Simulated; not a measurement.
TiNi₃ in space group P6_3/mmc (No. 194; Ti on 2c, Ti on 2a, Ni on 6g, Ni on 6h), DFT-r²SCAN with PAW potentials, all energies at zero smearing, with the estimated change up to a 700 eV cutoff added, with one set of potentials and settings (totals compare only within such a set). Cell of 16 atoms (4 Ti, 12 Ni): -80168.505 eV.

```json
[
 {"element": "Ti", "reference phase": "P6/mmm, 3 atoms in the cell", "E (eV/atom)": "-2504.3896"},
 {"element": "Ni", "reference phase": "Fm-3m, 1 atoms in the cell, spin-polarised", "E (eV/atom)": "-5845.2912"}
]
```

Formation energy per atom, worked out: (-80168.505 − 4×(-2504.3896) − 12×(-5845.2912))/16 = -0.466 eV/atom (-45 kJ per mol of atoms), at 0 K, without zero-point energy or fitted corrections.

Measured, for comparison: ΔH_f (eV/atom) -0.44 [room temperature; 298 K; as given in Amanda Wang, Ryan Kingsbury, Matthew McDermott et al., Scientific Reports (2021), doi:10.1038/s41598-021-94550-5] against -0.47. The calculation is for a static lattice.

The workflow started from a Materials Project entry (that database holds measured and hypothetical structures alike); the Crystallography Open Database files this formula in space group No. 194, but the cells were not matched. Whether it is the stable phase at ambient conditions was not checked. The r²SCAN relaxation kept the symmetry of its start; its stability against distortions is not shown here. No spin polarisation was allowed. The references are the lowest solids computed at this level, not always the standard phases.

Potentials: the later of the program's two PAW sets.
